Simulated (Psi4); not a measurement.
# CH3F (fluoromethane): B3LYP/6-31G(d) (Cartesian functions)

We compute energy and gradient of CH3F (fluoromethane). 

The calculation is run with Psi4 1.11.

1 further run of the same task is left out (set aside as unsound or not needed).

**Experimental background.**

NIST CCCBDB quotes, for the gas: dipole moment 1.85 D.

How close the calculation comes is told below.

**1. The system as given**

CH3F has 5 atoms, charge 0, and is taken as a singlet. SMILES: `CF`. The coordinates come from a PBE0-D4/def2-TZVP relaxation.

Bond lengths: C1–F2 1.376 Å, C1–H3 1.092 Å, C1–H4 1.092 Å, C1–H5 1.092 Å. Angles: F2–C1–H3 109.1°, F2–C1–H4 109.1°, F2–C1–H5 109.1°, H3–C1–H4 109.9°, H3–C1–H5 109.9°, H4–C1–H5 109.9°.

**2. Energy and forces at B3LYP/6-31G(d) (Cartesian functions)**

The input, calc.py:

```python
import psi4

psi4.set_memory(1600000000)
psi4.set_num_threads(1)
psi4.set_output_file('run.log', False)

m = psi4.geometry("""
0 1
C     -0.050700     0.032900     0.007800
F      1.094100    -0.710500    -0.168600
H     -0.918700    -0.626900    -0.058000
H     -0.104800     0.796000    -0.772000
H     -0.019800     0.508500     0.990700
symmetry c1
""")

psi4.set_options({
    'puream': False,
    'e_convergence': 1e-09,
    'd_convergence': 1e-08,
    'scf_type': 'pk',
    'dft_radial_points': 99,
    'dft_spherical_points': 590,
})

e, wfn = psi4.gradient('b3lyp/6-31G*', molecule=m, return_wfn=True)
psi4.oeprop(wfn, 'MAYER_INDICES', 'LOWDIN_CHARGES', 'QUADRUPOLE')
print('gradient / Eh bohr^-1')
print(e.np.round(6))
print(f'energy = {wfn.energy():.10f} Eh')
```

The run is started by

```console
$ python calc.py
```

run.log:

```text
[...]
  Running in c1 symmetry.
[...]
  Nuclear repulsion =   37.451250055602642
[...]
  Multiplicity = 1
[...]
  Nalpha       = 9
  Nbeta        = 9
[...]
    Number of basis functions: 36
[...]
   @RKS iter   1:  -139.65910940634660   -3.22565e-01   1.10564e-02 ADIIS/DIIS
[...]
   @RKS iter   9:  -139.73378764649073   -3.69482e-13   1.94201e-09 DIIS
[...]
    Orbital Energies [Eh]
    ---------------------
    Doubly Occupied:
       1A    -24.664619     2A    -10.252997     3A     -1.174837
       4A     -0.695371     5A     -0.475740     6A     -0.474155
       7A     -0.474137     8A     -0.331751     9A     -0.331741
[...]
  @RKS Final Energy:  -139.73378764649073
   => Energetics <=
    Nuclear Repulsion Energy =             37.4512500556026424
    One-Electron Energy =                -266.7422905127068020
    Two-Electron Energy =                 103.3171267071466843
    DFT Exchange-Correlation Energy =     -13.7598738965332625
    Empirical Dispersion Energy =           0.0000000000000000
    VV10 Nonlocal Energy =                  0.0000000000000000
    Total Energy =                       -139.7337876464907254
[...]
  -Total Gradient:
     Atom            X                  Y                   Z
    ------   -----------------  -----------------  -----------------
       1       -0.000718069235     0.000392832891     0.000120485298
       2       -0.005876786367     0.003816240538     0.000909235565
       3        0.003311809730     0.000235438183    -0.000124892973
       4        0.001717715656    -0.002487512905     0.001222959683
       5        0.001564713765    -0.001956768039    -0.002127675112
[...]
 Multipole Moments:
 ------------------------------------------------------------------------------------
     Multipole            Electronic (a.u.)      Nuclear  (a.u.)        Total (a.u.)
 ------------------------------------------------------------------------------------
 L = 1.  Multiply by 2.5417464519 to convert [e a0] to [Debye]
 Dipole X            :          2.5072344           -3.0609235           -0.5536891
 Dipole Y            :         -1.6283135            1.9878344            0.3595209
 Dipole Z            :         -0.3863115            0.4716312            0.0853198
 Magnitude           :                                                    0.6656624
 L = 2.  Multiply by 1.3450342976 to convert [e a0^2] to [Debye ang]
 Quadrupole XX       :        -36.4505572           27.7712339           -8.6793233
 Quadrupole XY       :         14.3334183          -14.3278236            0.0055947
[...]
```

Standard output:

```text
gradient / Eh bohr^-1
[[-0.000718  0.000393  0.00012 ]
 [-0.005877  0.003816  0.000909]
 [ 0.003312  0.000235 -0.000125]
 [ 0.001718 -0.002488  0.001223]
 [ 0.001565 -0.001957 -0.002128]]
energy = -139.7337876465 Eh
```

Wall time 8.4 s (1 thread of Intel Xeon Platinum 8259CL at 2.50GHz (Skylake/Cascade Lake), shared host); peak memory 0.51 GiB.

**3. What came out**

Level: B3LYP/6-31G* (Cartesian functions).

| quantity | value |
| --- | --- |
| total energy | -139.73379 Eh |
| dipole moment | 1.69 D |
| HOMO energy | -9.03 eV |
| LUMO energy | 2.88 eV |
| HOMO–LUMO gap | 11.91 eV |
| largest force on an atom | 0.363 eV/Å |

The largest force is 0.36 eV/Å: the shape isn't a stationary point for this species at this level. Experiment gives 1.85 D for the dipole moment (NIST CCCBDB), so the computed value is 0.16 D (9 %) too low.
